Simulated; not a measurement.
Results of revPBE (plane waves, PAW) for 1T (CdI2-type) ZrS2.

Numerical settings: plane-wave cutoff 520 eV, 12×12×6 k mesh (along the axes of the cell as run), Fermi–Dirac smearing 0.01 eV, scalar-relativistic PAW data made under PBE.

Cell (relaxed at this level):

```
ZrS2
1.0
    1.85556    -3.21393     0.00000
    1.85556     3.21393     0.00000
    0.00000     0.00000     8.40877
Zr S
1 2
Direct
  0.00000   0.00000   0.00000
  0.33333   0.66667   0.17224
  0.66667   0.33333   0.82776
```

Q: Predict the band gap and smallest direct gap on the k points sampled.

A: 
* **band gap**: 1.27 eV
* **smallest direct gap on the k points sampled**: 1.73 eV

Measured, for comparison: band gap 1.7 eV (temperature not stated, not corrected to a static lattice, fundamental, indirect, our sources range from 1.68 to 1.78; as tabulated in Rybak et al. (2022), arXiv:2210.12074).

Note: for a layered or molecular solid the relaxed cell lies over 5 % above the published volume, where the minimum can be shallow; the cell comes from a level without a dispersion term, which matters for the spacing of layers, chains or molecules.

Spin–orbit coupling is not included.

Static lattice: no zero-point or thermal effects.

It cost around 7 core-minutes (rough) of CPU time.

The program is a code for electronic structure.
